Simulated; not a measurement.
**AlClO (triplet): PBE, BLYP, r2SCAN, B97M-V, PBE0, B3LYP over vertical spin and charge gaps, def2-QZVPP**

How well do these functionals follow the top wave-function level for AlClO (triplet) over vertical spin and charge gaps?

Program: an electronic-structure code, Gaussian basis. Level of theory: def2-QZVPP, all electrons in the functionals. These are calculated values, not measurements.

To be run: PBE, BLYP, r2SCAN, B97M-V, PBE0, B3LYP, at charge 0, triplet; charge 0, singlet; charge 0, quintet; charge 1, doublet; charge 1, quartet.

5 further runs of the same task are left out: 1 that didn't finish, 4 set aside as unsound or not needed.

### 1 What is computed

The geometry is a PBE0/def2-TZVP stationary point (not a proven minimum).

3 atoms, charge 0, spin multiplicity 3.

Atoms are counted from 1 here; the program's logs count them from 0.

Bond lengths: Al1–O2 1.750 Å, Al1–Cl3 2.102 Å. Angles: O2–Al1–Cl3 112.3°.

No dispersion term is added; B97M-V holds VV10 nonlocal correlation. B3LYP takes the VWN-RPA correlation.

The geometry shown and the zero of energy belong to the point charge 0, triplet. The yardstick, UCCSD(T), and other wave-function levels (R restricted, U unrestricted, valence and pair active spaces) come from earlier runs.

### 2 PBE, charge 0, triplet

File in.yaml:

```yaml
crystal:
  periodic: [false, false, false]
  atoms:
    - {symbol: Al, position_ang: [0.000000, -0.618067, 0.625527]}
    - {symbol: O, position_ang: [0.000000, 0.622582, 1.860209]}
    - {symbol: Cl, position_ang: [0.000000, 0.189419, -1.315542]}
basis:
  gaussian: {orbitals: "def2-QZVPP.json"}
magnetization: {spin_polarized: true, initial_magnetization: 2}
hamiltonian: {xc: {name: PBE}}
output: {orbitals: {seedname: orbitals}}
```

Command:

```
dft run in.yaml --threads 1 --pin off --events-out ev --progress --plain --max-ram 2393MiB
```

Log, shortened:

```text
Functional definition: PBE
  name "PBE"
  cite "Perdew, Burke & Ernzerhof, Phys. Rev. Lett. 77, 3865 (1996) doi:10.1103/PhysRevLett.77.3865"
  parent pbe
[...]
854 factors; their error is unknown
[...]
mean field -21157.51078057 eV, -777.5241801102 hartree, gradient 1.0e-5 eV, S^2 2.003779; 6 other end points of the search recorded, 0 dependent functions left out
reference -21157.51082070 eV, -777.5241815848 hartree; 20, 18 occupied and 177, 179 virtual orbitals, 854 factors
Total energy: -21157.51082070 eV, -777.5241815848 hartree
```

Wall time 23 s (1 thread of Arm Neoverse V1, shared host); peak memory 0.42 GiB.

From the report: ⟨S²⟩ of the determinant 2.004 (pure triplet: 2.00).

### 3 PBE, charge 0, singlet

in.yaml: that of step 2 with these lines changed.

```diff
@@ -8,3 +8,3 @@
   gaussian: {orbitals: "def2-QZVPP.json"}
-magnetization: {spin_polarized: true, initial_magnetization: 2}
+magnetization: {spin_polarized: true, initial_magnetization: 0}
 hamiltonian: {xc: {name: PBE}}
```

Launched as before.

Log, shortened:

```text
Functional definition: PBE
  name "PBE"
  cite "Perdew, Burke & Ernzerhof, Phys. Rev. Lett. 77, 3865 (1996) doi:10.1103/PhysRevLett.77.3865"
  parent pbe
[...]
854 factors; their error is unknown
[...]
mean field -21158.19782700 eV, -777.5494286005 hartree, gradient 3.0e-5 eV, S^2 0.294960; 11 other end points of the search recorded, 0 dependent functions left out
reference -21158.19786961 eV, -777.5494301665 hartree; 19, 19 occupied and 178, 178 virtual orbitals, 854 factors
Total energy: -21158.19786961 eV, -777.5494301665 hartree
```

It took 46 s on 1 thread of Arm Neoverse V1, shared host; peak memory 0.49 GiB.

From the report: ⟨S²⟩ of the determinant 0.295 (pure singlet: 0.00).

From charge 0, triplet: -66.3 kJ/mol.

### 4 PBE, charge 0, quintet

in.yaml: that of step 3 with these lines changed.

```diff
@@ -8,3 +8,3 @@
   gaussian: {orbitals: "def2-QZVPP.json"}
-magnetization: {spin_polarized: true, initial_magnetization: 0}
+magnetization: {spin_polarized: true, initial_magnetization: 4}
 hamiltonian: {xc: {name: PBE}}
```

The command is unchanged.

Log, shortened:

```text
Functional definition: PBE
  name "PBE"
  cite "Perdew, Burke & Ernzerhof, Phys. Rev. Lett. 77, 3865 (1996) doi:10.1103/PhysRevLett.77.3865"
  parent pbe
[...]
854 factors; their error is unknown
[...]
mean field -21151.95526352 eV, -777.3200186243 hartree, gradient 5.4e-6 eV, S^2 6.005777; 12 other end points of the search recorded, 0 dependent functions left out
reference -21151.95531177 eV, -777.3200203974 hartree; 21, 17 occupied and 176, 180 virtual orbitals, 854 factors
Total energy: -21151.95531177 eV, -777.3200203974 hartree
```

Wall time 52 s (1 thread of Arm Neoverse V1, shared host); peak memory 0.5 GiB.

From the report: ⟨S²⟩ of the determinant 6.006 (pure quintet: 6.00).

From charge 0, triplet: +536.0 kJ/mol.

### 5 PBE, charge 1, doublet

in.yaml: that of step 4 with these lines changed.

```diff
@@ -8,3 +8,4 @@
   gaussian: {orbitals: "def2-QZVPP.json"}
-magnetization: {spin_polarized: true, initial_magnetization: 4}
+total_charge: 1
+magnetization: {spin_polarized: true, initial_magnetization: 1}
 hamiltonian: {xc: {name: PBE}}
```

The command is unchanged.

Log, shortened:

```text
Functional definition: PBE
  name "PBE"
  cite "Perdew, Burke & Ernzerhof, Phys. Rev. Lett. 77, 3865 (1996) doi:10.1103/PhysRevLett.77.3865"
  parent pbe
[...]
854 factors; their error is unknown
[...]
mean field -21148.55599334 eV, -777.1950977491 hartree, gradient 3.3e-6 eV, S^2 0.759985; 6 other end points of the search recorded, 0 dependent functions left out
reference -21148.55602860 eV, -777.1950990448 hartree; 19, 18 occupied and 178, 179 virtual orbitals, 854 factors
Total energy: -21148.55602860 eV, -777.1950990448 hartree
```

Wall time 30 s (1 thread of Arm Neoverse V1, shared host); peak memory 0.41 GiB.

From the report: ⟨S²⟩ of the determinant 0.760 (pure doublet: 0.75).

From charge 0, triplet: +864.0 kJ/mol.

### 6 PBE, charge 1, quartet

in.yaml: that of step 5 with these lines changed.

```diff
@@ -9,3 +9,3 @@
 total_charge: 1
-magnetization: {spin_polarized: true, initial_magnetization: 1}
+magnetization: {spin_polarized: true, initial_magnetization: 3}
 hamiltonian: {xc: {name: PBE}}
```

The command is unchanged.

Log, shortened:

```text
Functional definition: PBE
  name "PBE"
  cite "Perdew, Burke & Ernzerhof, Phys. Rev. Lett. 77, 3865 (1996) doi:10.1103/PhysRevLett.77.3865"
  parent pbe
[...]
854 factors; their error is unknown
[...]
mean field -21146.34422198 eV, -777.1138166507 hartree, gradient 4.7e-6 eV, S^2 3.756465; 12 other end points of the search recorded, 0 dependent functions left out
reference -21146.34426260 eV, -777.1138181437 hartree; 20, 17 occupied and 177, 180 virtual orbitals, 854 factors
Total energy: -21146.34426260 eV, -777.1138181437 hartree
```

Run time: 40 s. Hardware: 1 thread of Arm Neoverse V1, shared host; peak memory 0.45 GiB.

From the report: ⟨S²⟩ of the determinant 3.756 (pure quartet: 3.75).

From charge 0, triplet: +1077.4 kJ/mol.

### 7 BLYP, charge 0, triplet

in.yaml: that of step 6 with these lines changed.

```diff
@@ -8,5 +8,3 @@
   gaussian: {orbitals: "def2-QZVPP.json"}
-total_charge: 1
-magnetization: {spin_polarized: true, initial_magnetization: 3}
-hamiltonian: {xc: {name: PBE}}
-output: {orbitals: {seedname: orbitals}}
+magnetization: {spin_polarized: true, initial_magnetization: 2}
+hamiltonian: {xc: {name: BLYP}}
```

Launched as before.

Log, shortened:

```text
Functional definition: BLYP
  name "BLYP"
  cite "Becke, Phys. Rev. A 38, 3098 (1988) doi:10.1103/PhysRevA.38.3098"
  cite "Lee, Yang & Parr, Phys. Rev. B 37, 785 (1988) doi:10.1103/PhysRevB.37.785"
[...]
854 factors; their error is unknown
[...]
mean field -21168.48704232 eV, -777.9275502894 hartree, gradient 5.6e-6 eV, S^2 2.003908; 7 other end points of the search recorded, 0 dependent functions left out
reference -21168.48732438 eV, -777.9275606549 hartree; 20, 18 occupied and 177, 179 virtual orbitals, 854 factors
Total energy: -21168.48732438 eV, -777.9275606549 hartree
```

Wall time 28 s (1 thread of Arm Neoverse V1, shared host); peak memory 0.44 GiB.

From the report: ⟨S²⟩ of the determinant 2.004 (pure triplet: 2.00).

### 8 BLYP, charge 0, singlet

in.yaml: that of step 7 with these lines changed.

```diff
@@ -8,3 +8,3 @@
   gaussian: {orbitals: "def2-QZVPP.json"}
-magnetization: {spin_polarized: true, initial_magnetization: 2}
+magnetization: {spin_polarized: true, initial_magnetization: 0}
 hamiltonian: {xc: {name: BLYP}}
```

Launched as before.

Log, shortened:

```text
Functional definition: BLYP
  name "BLYP"
  cite "Becke, Phys. Rev. A 38, 3098 (1988) doi:10.1103/PhysRevA.38.3098"
  cite "Lee, Yang & Parr, Phys. Rev. B 37, 785 (1988) doi:10.1103/PhysRevB.37.785"
[...]
854 factors; their error is unknown
[...]
mean field -21169.21747317 eV, -777.9543931280 hartree, gradient 2.5e-5 eV, S^2 0.249395; 10 other end points of the search recorded, 0 dependent functions left out
reference -21169.21776482 eV, -777.9544038458 hartree; 19, 19 occupied and 178, 178 virtual orbitals, 854 factors
Total energy: -21169.21776482 eV, -777.9544038458 hartree
```

It took 48 s on 1 thread of Arm Neoverse V1, shared host; peak memory 0.48 GiB.

From the report: ⟨S²⟩ of the determinant 0.249 (pure singlet: 0.00).

From charge 0, triplet: -70.5 kJ/mol.

### 9 BLYP, charge 0, quintet

in.yaml: that of step 8 with these lines changed.

```diff
@@ -8,3 +8,3 @@
   gaussian: {orbitals: "def2-QZVPP.json"}
-magnetization: {spin_polarized: true, initial_magnetization: 0}
+magnetization: {spin_polarized: true, initial_magnetization: 4}
 hamiltonian: {xc: {name: BLYP}}
```

The command is unchanged.

Log, shortened:

```text
Functional definition: BLYP
  name "BLYP"
  cite "Becke, Phys. Rev. A 38, 3098 (1988) doi:10.1103/PhysRevA.38.3098"
  cite "Lee, Yang & Parr, Phys. Rev. B 37, 785 (1988) doi:10.1103/PhysRevB.37.785"
[...]
854 factors; their error is unknown
[...]
mean field -21162.80049169 eV, -777.7185734083 hartree, gradient 1.7e-6 eV, S^2 6.006574; 11 other end points of the search recorded, 0 dependent functions left out
reference -21162.80077883 eV, -777.7185839604 hartree; 21, 17 occupied and 176, 180 virtual orbitals, 854 factors
Total energy: -21162.80077883 eV, -777.7185839604 hartree
```

Run time: 53 s. Hardware: 1 thread of Arm Neoverse V1, shared host; peak memory 0.51 GiB.

From the report: ⟨S²⟩ of the determinant 6.007 (pure quintet: 6.00).

From charge 0, triplet: +548.7 kJ/mol.

### 10 BLYP, charge 1, doublet

in.yaml: that of step 9 with these lines changed.

```diff
@@ -8,3 +8,4 @@
   gaussian: {orbitals: "def2-QZVPP.json"}
-magnetization: {spin_polarized: true, initial_magnetization: 4}
+total_charge: 1
+magnetization: {spin_polarized: true, initial_magnetization: 1}
 hamiltonian: {xc: {name: BLYP}}
```

Same command.

Log, shortened:

```text
Functional definition: BLYP
  name "BLYP"
  cite "Becke, Phys. Rev. A 38, 3098 (1988) doi:10.1103/PhysRevA.38.3098"
  cite "Lee, Yang & Parr, Phys. Rev. B 37, 785 (1988) doi:10.1103/PhysRevB.37.785"
[...]
854 factors; their error is unknown
[...]
mean field -21159.66994050 eV, -777.6035277740 hartree, gradient 6.6e-6 eV, S^2 0.760222; 7 other end points of the search recorded, 0 dependent functions left out
reference -21159.67022742 eV, -777.6035383181 hartree; 19, 18 occupied and 178, 179 virtual orbitals, 854 factors
Total energy: -21159.67022742 eV, -777.6035383181 hartree
```

Wall time 38 s (1 thread of Arm Neoverse V1, shared host); peak memory 0.48 GiB.

From the report: ⟨S²⟩ of the determinant 0.760 (pure doublet: 0.75).

From charge 0, triplet: +850.7 kJ/mol.

### 11 BLYP, charge 1, quartet

in.yaml: that of step 10 with these lines changed.

```diff
@@ -9,3 +9,3 @@
 total_charge: 1
-magnetization: {spin_polarized: true, initial_magnetization: 1}
+magnetization: {spin_polarized: true, initial_magnetization: 3}
 hamiltonian: {xc: {name: BLYP}}
```

Launched as before.

Log, shortened:

```text
Functional definition: BLYP
  name "BLYP"
  cite "Becke, Phys. Rev. A 38, 3098 (1988) doi:10.1103/PhysRevA.38.3098"
  cite "Lee, Yang & Parr, Phys. Rev. B 37, 785 (1988) doi:10.1103/PhysRevB.37.785"
[...]
854 factors; their error is unknown
[...]
mean field -21157.45914275 eV, -777.5222824553 hartree, gradient 4.5e-6 eV, S^2 3.757389; 12 other end points of the search recorded, 0 dependent functions left out
reference -21157.45943380 eV, -777.5222931510 hartree; 20, 17 occupied and 177, 180 virtual orbitals, 854 factors
Total energy: -21157.45943380 eV, -777.5222931510 hartree
```

Run time: 49 s. Hardware: 1 thread of Arm Neoverse V1, shared host; peak memory 0.48 GiB.

From the report: ⟨S²⟩ of the determinant 3.757 (pure quartet: 3.75).

From charge 0, triplet: +1064.0 kJ/mol.

### 12 r2SCAN, charge 0, triplet

in.yaml: that of step 11 with these lines changed.

```diff
@@ -8,4 +8,3 @@
   gaussian: {orbitals: "def2-QZVPP.json"}
-total_charge: 1
-magnetization: {spin_polarized: true, initial_magnetization: 3}
-hamiltonian: {xc: {name: BLYP}}
+magnetization: {spin_polarized: true, initial_magnetization: 2}
+hamiltonian: {xc: {name: r2SCAN}}
```

The command is unchanged.

Log, shortened:

```text
Functional definition: r2SCAN
  name "r2SCAN"
  cite "Furness, Kaplan, Ning, Perdew & Sun, J. Phys. Chem. Lett. 11, 8208 (2020) doi:10.1021/acs.jpclett.0c02405"
  cite "Furness, Kaplan, Ning, Perdew & Sun, J. Phys. Chem. Lett. 11, 9248 (2020) doi:10.1021/acs.jpclett.0c03077"
  parent r2scan
[...]
854 factors; their error is unknown
[...]
mean field -21166.01602663 eV, -777.8367421376 hartree, gradient 1.4e-5 eV, S^2 2.006670; 1 other end points of the search recorded, 0 dependent functions left out
reference -21166.01604259 eV, -777.8367427240 hartree; 20, 18 occupied and 177, 179 virtual orbitals, 854 factors
Total energy: -21166.01604259 eV, -777.8367427240 hartree
```

Run time: 30 s. Hardware: 1 thread of Arm Neoverse V1, shared host; peak memory 0.44 GiB.

From the report: ⟨S²⟩ of the determinant 2.007 (pure triplet: 2.00).

### 13 r2SCAN, charge 0, singlet

in.yaml: that of step 12 with these lines changed.

```diff
@@ -8,3 +8,3 @@
   gaussian: {orbitals: "def2-QZVPP.json"}
-magnetization: {spin_polarized: true, initial_magnetization: 2}
+magnetization: {spin_polarized: true, initial_magnetization: 0}
 hamiltonian: {xc: {name: r2SCAN}}
```

Launched as before.

Log, shortened:

```text
Functional definition: r2SCAN
  name "r2SCAN"
  cite "Furness, Kaplan, Ning, Perdew & Sun, J. Phys. Chem. Lett. 11, 8208 (2020) doi:10.1021/acs.jpclett.0c02405"
  cite "Furness, Kaplan, Ning, Perdew & Sun, J. Phys. Chem. Lett. 11, 9248 (2020) doi:10.1021/acs.jpclett.0c03077"
  parent r2scan
[...]
854 factors; their error is unknown
[...]
mean field -21166.43031275 eV, -777.8519668717 hartree, gradient 2.9e-5 eV, S^2 0.583585; 12 other end points of the search recorded, 0 dependent functions left out
reference -21166.43032954 eV, -777.8519674887 hartree; 19, 19 occupied and 178, 178 virtual orbitals, 854 factors
Total energy: -21166.43032954 eV, -777.8519674887 hartree
```

Wall time 1.7 min (1 thread of Arm Neoverse V1, shared host); peak memory 0.51 GiB.

From the report: ⟨S²⟩ of the determinant 0.584 (pure singlet: 0.00). The determinant is far from a pure spin state, so its energy mixes those of several spin states (harmless only where they are near-degenerate, as at dissociation).

From charge 0, triplet: -40.0 kJ/mol.

### 14 r2SCAN, charge 0, quintet

in.yaml: that of step 13 with these lines changed.

```diff
@@ -8,3 +8,3 @@
   gaussian: {orbitals: "def2-QZVPP.json"}
-magnetization: {spin_polarized: true, initial_magnetization: 0}
+magnetization: {spin_polarized: true, initial_magnetization: 4}
 hamiltonian: {xc: {name: r2SCAN}}
```

Same command.

Log, shortened:

```text
Functional definition: r2SCAN
  name "r2SCAN"
  cite "Furness, Kaplan, Ning, Perdew & Sun, J. Phys. Chem. Lett. 11, 8208 (2020) doi:10.1021/acs.jpclett.0c02405"
  cite "Furness, Kaplan, Ning, Perdew & Sun, J. Phys. Chem. Lett. 11, 9248 (2020) doi:10.1021/acs.jpclett.0c03077"
  parent r2scan
[...]
854 factors; their error is unknown
[...]
mean field -21160.40439974 eV, -777.6305186532 hartree, gradient 7.4e-6 eV, S^2 6.012143; 10 other end points of the search recorded, 0 dependent functions left out
reference -21160.40442230 eV, -777.6305194823 hartree; 21, 17 occupied and 176, 180 virtual orbitals, 854 factors
Total energy: -21160.40442230 eV, -777.6305194823 hartree
```

It took 2.6 min on 1 thread of Arm Neoverse V1, shared host; peak memory 0.53 GiB.

From the report: ⟨S²⟩ of the determinant 6.012 (pure quintet: 6.00).

From charge 0, triplet: +541.4 kJ/mol.

### 15 r2SCAN, charge 1, doublet

in.yaml: that of step 14 with these lines changed.

```diff
@@ -8,3 +8,4 @@
   gaussian: {orbitals: "def2-QZVPP.json"}
-magnetization: {spin_polarized: true, initial_magnetization: 4}
+total_charge: 1
+magnetization: {spin_polarized: true, initial_magnetization: 1}
 hamiltonian: {xc: {name: r2SCAN}}
```

Same command.

Log, shortened:

```text
Functional definition: r2SCAN
  name "r2SCAN"
  cite "Furness, Kaplan, Ning, Perdew & Sun, J. Phys. Chem. Lett. 11, 8208 (2020) doi:10.1021/acs.jpclett.0c02405"
  cite "Furness, Kaplan, Ning, Perdew & Sun, J. Phys. Chem. Lett. 11, 9248 (2020) doi:10.1021/acs.jpclett.0c03077"
  parent r2scan
[...]
854 factors; their error is unknown
[...]
mean field -21156.85560071 eV, -777.5001026943 hartree, gradient 4.0e-6 eV, S^2 0.763706; 4 other end points of the search recorded, 0 dependent functions left out
reference -21156.85561261 eV, -777.5001031317 hartree; 19, 18 occupied and 178, 179 virtual orbitals, 854 factors
Total energy: -21156.85561261 eV, -777.5001031317 hartree
```

Run time: 65 s. Hardware: 1 thread of Arm Neoverse V1, shared host; peak memory 0.46 GiB.

From the report: ⟨S²⟩ of the determinant 0.764 (pure doublet: 0.75).

From charge 0, triplet: +883.8 kJ/mol.

### 16 r2SCAN, charge 1, quartet

in.yaml: that of step 15 with these lines changed.

```diff
@@ -9,3 +9,3 @@
 total_charge: 1
-magnetization: {spin_polarized: true, initial_magnetization: 1}
+magnetization: {spin_polarized: true, initial_magnetization: 3}
 hamiltonian: {xc: {name: r2SCAN}}
```

Launched as before.

Log, shortened:

```text
Functional definition: r2SCAN
  name "r2SCAN"
  cite "Furness, Kaplan, Ning, Perdew & Sun, J. Phys. Chem. Lett. 11, 8208 (2020) doi:10.1021/acs.jpclett.0c02405"
  cite "Furness, Kaplan, Ning, Perdew & Sun, J. Phys. Chem. Lett. 11, 9248 (2020) doi:10.1021/acs.jpclett.0c03077"
  parent r2scan
[...]
854 factors; their error is unknown
[...]
mean field -21154.68543606 eV, -777.4203506142 hartree, gradient 7.7e-6 eV, S^2 3.762929; 10 other end points of the search recorded, 0 dependent functions left out
reference -21154.68545061 eV, -777.4203511489 hartree; 20, 17 occupied and 177, 180 virtual orbitals, 854 factors
Total energy: -21154.68545061 eV, -777.4203511489 hartree
```

Run time: 2.1 min. Hardware: 1 thread of Arm Neoverse V1, shared host; peak memory 0.54 GiB.

From the report: ⟨S²⟩ of the determinant 3.763 (pure quartet: 3.75).

From charge 0, triplet: +1093.2 kJ/mol.

### 17 B97M-V, charge 0, triplet

in.yaml: that of step 16 with these lines changed.

```diff
@@ -8,4 +8,3 @@
   gaussian: {orbitals: "def2-QZVPP.json"}
-total_charge: 1
-magnetization: {spin_polarized: true, initial_magnetization: 3}
-hamiltonian: {xc: {name: r2SCAN}}
+magnetization: {spin_polarized: true, initial_magnetization: 2}
+hamiltonian: {xc: {name: B97M-V}}
```

The command is unchanged.

Log, shortened:

```text
Functional definition: B97M-V
  name "B97M-V"
  cite "Mardirossian & Head-Gordon, J. Chem. Phys. 142, 074111 (2015) doi:10.1063/1.4907719"
  cite "Becke, J. Chem. Phys. 107, 8554 (1997) doi:10.1063/1.475007"
  cite "Vydrov & Van Voorhis, J. Chem. Phys. 133, 244103 (2010) doi:10.1063/1.3521275"
  # Of w^i u^j: cxij and so on, Table III.
[...]
  gx(w, u) = cx00 + cx01*u + cx02*u^2 + (cx10 + cx11*u)*w
[...]
  gos(w, u) = cos00 + cos01*u + cos03*u^3 + cos10*w + cos32*w^3*u^2
[...]
      + integral(e_c_pw_mod_opposite_spin*gos(b97_w_opposite, b97_u_opposite)) + vv10(b, c)
854 factors; their error is unknown
[...]
mean field -21162.87615004 eV, -777.7213538013 hartree, gradient 1.0e-5 eV, S^2 2.005816; 1 other end points of the search recorded, 0 dependent functions left out
reference -21162.87620803 eV, -777.7213559323 hartree; 20, 18 occupied and 177, 179 virtual orbitals, 854 factors
Total energy: -21162.87620803 eV, -777.7213559323 hartree
```

It took 48 s on 1 thread of Arm Neoverse V1, shared host; peak memory 0.52 GiB.

From the report: ⟨S²⟩ of the determinant 2.006 (pure triplet: 2.00).

### 18 B97M-V, charge 0, singlet

in.yaml: that of step 17 with these lines changed.

```diff
@@ -8,3 +8,3 @@
   gaussian: {orbitals: "def2-QZVPP.json"}
-magnetization: {spin_polarized: true, initial_magnetization: 2}
+magnetization: {spin_polarized: true, initial_magnetization: 0}
 hamiltonian: {xc: {name: B97M-V}}
```

Launched as before.

Log, shortened:

```text
Functional definition: B97M-V
  name "B97M-V"
  cite "Mardirossian & Head-Gordon, J. Chem. Phys. 142, 074111 (2015) doi:10.1063/1.4907719"
  cite "Becke, J. Chem. Phys. 107, 8554 (1997) doi:10.1063/1.475007"
  cite "Vydrov & Van Voorhis, J. Chem. Phys. 133, 244103 (2010) doi:10.1063/1.3521275"
  # Of w^i u^j: cxij and so on, Table III.
[...]
  gx(w, u) = cx00 + cx01*u + cx02*u^2 + (cx10 + cx11*u)*w
[...]
  gos(w, u) = cos00 + cos01*u + cos03*u^3 + cos10*w + cos32*w^3*u^2
[...]
      + integral(e_c_pw_mod_opposite_spin*gos(b97_w_opposite, b97_u_opposite)) + vv10(b, c)
854 factors; their error is unknown
[...]
mean field -21163.31320225 eV, -777.7374151739 hartree, gradient 2.7e-5 eV, S^2 0.512855; 7 other end points of the search recorded, 0 dependent functions left out
reference -21163.31326379 eV, -777.7374174352 hartree; 19, 19 occupied and 178, 178 virtual orbitals, 854 factors
Total energy: -21163.31326379 eV, -777.7374174352 hartree
```

Run time: 95 s. Hardware: 1 thread of Arm Neoverse V1, shared host; peak memory 0.55 GiB.

From the report: ⟨S²⟩ of the determinant 0.513 (pure singlet: 0.00). The determinant is far from a pure spin state, so its energy mixes those of several spin states (harmless only where they are near-degenerate, as at dissociation).

From charge 0, triplet: -42.2 kJ/mol.

(Part 1 of 2 ends here.)
